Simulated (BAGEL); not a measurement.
# CH2N2 (cyanamide) at HF/6-31G(d) (density fitting with cc-pvqz-jkfit, spherical functions)

What is the energy change on altering one bond length of CH2N2 (cyanamide) at HF/6-31G* (density fitting with cc-pvqz-jkfit, spherical functions)? 

The calculation is run with BAGEL 1.2.2.

**Measured values to compare with.**

NIST CCCBDB quotes, for the gas: dipole moment 4.32 D.

How close the calculation comes is told below.

## (1) The structure to begin with

CH2N2 has 5 atoms, charge 0, and is taken as a singlet. SMILES: `N#CN`. The shape is that of a PBE0-D4/def2-TZVP optimisation.

Bond lengths: N1–C2 1.154 Å, C2–N3 1.335 Å, N3–H4 1.009 Å, N3–H5 1.009 Å. Angles: N1–C2–N3 177.4°, C2–N3–H4 115.2°, C2–N3–H5 115.2°, H4–N3–H5 113.6°.

## (2) A single-point energy at HF/6-31G(d) (density fitting with cc-pvqz-jkfit, spherical functions)

Contents of input.json:

```json
{ "bagel": [

{
  "title": "molecule",
  "basis": "6-31gs.json",
  "df_basis": "cc-pvqz-jkfit",
  "angstrom": "true",
  "geometry": [
    { "atom": "N", "xyz": [    0.447810,   -1.270520,    1.345510 ] },
    { "atom": "C", "xyz": [    0.216740,   -0.523780,    0.496350 ] },
    { "atom": "N", "xyz": [   -0.007960,    0.313840,   -0.518670 ] },
    { "atom": "H", "xyz": [   -0.900000,    0.205110,   -0.976640 ] },
    { "atom": "H", "xyz": [    0.243420,    1.275350,   -0.346570 ] }
  ]
},
{
  "title": "hf"
},
{
  "title": "print",
  "file": "orbitals.molden",
  "orbitals": "true"
}

]}
```

The basis set 6-31G* is read from a file made from the Basis Set Exchange's data (not shown).

Run with:

```bash
$ BAGEL_NUM_THREADS=1 BAGEL input.json > input.out
```

The log of the run:

```text
* using 1 threads per process

  ===============================================================
  ===============================================================

  *** Geometry ***

  { "atom" : "N", "xyz" : [      0.846238,     -2.400935,      2.542645 ] },
  { "atom" : "C", "xyz" : [      0.409579,     -0.989801,      0.937966 ] },
  { "atom" : "N", "xyz" : [     -0.015042,      0.593072,     -0.980144 ] },
  { "atom" : "H", "xyz" : [     -1.700754,      0.387602,     -1.845582 ] },
  { "atom" : "H", "xyz" : [      0.459997,      2.410062,     -0.654922 ] },

  Number of auxiliary basis functions:      420

  Since a DF basis is specified, we compute 2- and 3-index integrals:
    o Being stored without compression. Storage requirement is 0.007 GB

  Number of basis functions:       46
  Number of electrons      :       22

    * METHOD: MOLECULE                             0.11

  *** RHF ***

  === Nuclear Repulsion ===
    59.5965203002

      * DIIS with orbital gradients will be used.

  === RHF iteration (6-31gs.json) ===
      0       -147.71570573          0.03265749           0.01
      1       -147.81759343          0.02624676           0.01
      2       -147.90347608          0.00392887           0.01
      3       -147.90615821          0.00176104           0.01
      4       -147.90676248          0.00040912           0.01
      5       -147.90681446          0.00019490           0.01
      6       -147.90682894          0.00008665           0.01
      7       -147.90683311          0.00004030           0.01
      8       -147.90683406          0.00002358           0.01
      9       -147.90683427          0.00000803           0.01
     10       -147.90683430          0.00000297           0.01
     11       -147.90683430          0.00000068           0.01
     12       -147.90683430          0.00000023           0.01
     13       -147.90683430          0.00000008           0.01
     14       -147.90683430          0.00000004           0.01
     15       -147.90683430          0.00000002           0.01
     16       -147.90683430          0.00000001           0.01
    * SCF iteration converged.

    * Permanent dipole moment:
           (    0.701831,    -1.361820,     1.039596) a.u.

    * METHOD: HF                                   0.28

    * METHOD: PRINT                                0.00

  ===============================================================
```

It took 0.56 s on 1 thread of Arm Neoverse V2, shared host; peak memory 0.083 GiB.

## (3) The distorted shape

Contents of job.json:

```json
{ "bagel": [

{
  "title": "molecule",
  "basis": "6-31gs.json",
  "df_basis": "cc-pvqz-jkfit",
  "angstrom": true,
  "geometry": [
    { "atom": "N", "xyz": [    0.515226,   -1.521827,    1.650041 ] },
    { "atom": "C", "xyz": [    0.284156,   -0.775087,    0.800881 ] },
    { "atom": "N", "xyz": [   -0.007960,    0.313840,   -0.518670 ] },
    { "atom": "H", "xyz": [   -0.900000,    0.205110,   -0.976640 ] },
    { "atom": "H", "xyz": [    0.243420,    1.275350,   -0.346570 ] }
  ]
},
{
  "title": "hf"
},
{
  "title": "print",
  "file": "orbitals.molden",
  "orbitals": true
}

]}
```

The basis set 6-31G* is read from a file made from the Basis Set Exchange's data (not shown).

Run with:

```bash
$ BAGEL_NUM_THREADS=1 BAGEL job.json > job.out
```

The log of the run:

```text
* using 1 threads per process

  ===============================================================
  ===============================================================

  *** Geometry ***

  { "atom" : "N", "xyz" : [      0.973636,     -2.875836,      3.118126 ] },
  { "atom" : "C", "xyz" : [      0.536977,     -1.464702,      1.513446 ] },
  { "atom" : "N", "xyz" : [     -0.015042,      0.593072,     -0.980144 ] },
  { "atom" : "H", "xyz" : [     -1.700754,      0.387602,     -1.845582 ] },
  { "atom" : "H", "xyz" : [      0.459997,      2.410062,     -0.654922 ] },

  Number of auxiliary basis functions:      420

  Since a DF basis is specified, we compute 2- and 3-index integrals:
    o Being stored without compression. Storage requirement is 0.007 GB

  Number of basis functions:       46
  Number of electrons      :       22

    * METHOD: MOLECULE                             0.11

  *** RHF ***

  === Nuclear Repulsion ===
    53.5473705191

      * DIIS with orbital gradients will be used.

  === RHF iteration (6-31gs.json) ===
      0       -147.62758649          0.03535473           0.01
      1       -147.70818744          0.02999368           0.01
      2       -147.82319041          0.00406044           0.01
      3       -147.82713357          0.00187721           0.01
      4       -147.82815650          0.00053591           0.01
      5       -147.82825093          0.00020158           0.01
      6       -147.82826320          0.00005908           0.01
      7       -147.82826432          0.00002226           0.01
      8       -147.82826450          0.00001336           0.01
      9       -147.82826454          0.00000726           0.01
     10       -147.82826458          0.00000296           0.01
     11       -147.82826458          0.00000120           0.01
     12       -147.82826458          0.00000039           0.01
     13       -147.82826458          0.00000013           0.01
     14       -147.82826458          0.00000006           0.01
     15       -147.82826458          0.00000003           0.01
     16       -147.82826458          0.00000001           0.01
     17       -147.82826458          0.00000001           0.01
    * SCF iteration converged.

    * Permanent dipole moment:
           (    0.691723,    -1.304532,     0.960623) a.u.

    * METHOD: HF                                   0.27

    * METHOD: PRINT                                0.00

  ===============================================================
```

It took 0.54 s on 1 thread of Arm Neoverse V2, shared host; peak memory 0.083 GiB.

## (4) Summary of results

At HF/6-31G* (density fitting with cc-pvqz-jkfit, spherical functions):

| quantity | value |
| --- | --- |
| first shape: total energy | -147.90683 Eh |
| first shape: dipole moment | 4.71 D |
| first shape: HOMO energy | -11.14 eV |
| first shape: LUMO energy | 4.96 eV |
| first shape: HOMO–LUMO gap | 16.10 eV |
| distorted shape: total energy | -147.82826 Eh |
| distorted shape: dipole moment | 4.48 D |
| distorted shape: HOMO energy | -12.10 eV |
| distorted shape: LUMO energy | 3.35 eV |
| distorted shape: HOMO–LUMO gap | 15.45 eV |
| energy change with the C2–N3 bond stretched from 1.335 to 1.736 Å | 2.138 eV |

What this shows: With the C2–N3 bond stretched from 1.335 to 1.736 Å the energy rises by 2.14 eV (206 kJ/mol). The first shape isn't relaxed at this level, so the change isn't measured from a minimum. Experiment gives 4.32 D for the dipole moment (NIST CCCBDB), so the computed value is 0.39 D (9 %) too high.
